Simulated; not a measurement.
According to DFT-r²SCAN with PAW potentials, CsI in the CsCl type structure (Pm-3m) relaxes to a = 4.611 Å. Cs has 8 nearest neighbours from 3.99 Å (cubic); I has 8 nearest neighbours from 3.99 Å (cubic). Its formation energy from the elements is -1.78 eV/atom, with no fitted shifts.

It is gapped at this level: 4.51 eV (indirect). The valence maximum lies at M and the conduction minimum at Γ. HSE06 on the same cell gives 4.79 eV. Gap from r²SCAN with spin–orbit coupling: 4.28 eV. Electrons at the band edge weigh 0.29 mₑ (isotropic). The hole mass is 0.43, 3.0, 3.0 mₑ (principal values).

The bulk modulus is 12.1 GPa. Bader charges are Cs +0.82, I -0.82 e.

Measured, for comparison: gap (eV) 6.20 [temperature not stated; as given in arXiv:cond-mat/9809176] against 4.51 (4.28 with spin–orbit coupling); HSE06 4.79; ΔH_f (eV/atom) -1.80 [room temperature; 298 K; as given in Amanda Wang, Ryan Kingsbury, Matthew McDermott et al., Scientific Reports (2021), doi:10.1038/s41598-021-94550-5] against -1.78. The calculation is for a static lattice.

The r²SCAN relaxation kept the symmetry of its start. The references are the lowest solids computed at this level, not always the standard phases. Scalar-relativistic: spin–orbit coupling is off unless named, which matters more the heavier the elements.

Potentials: the later of the program's two PAW sets.
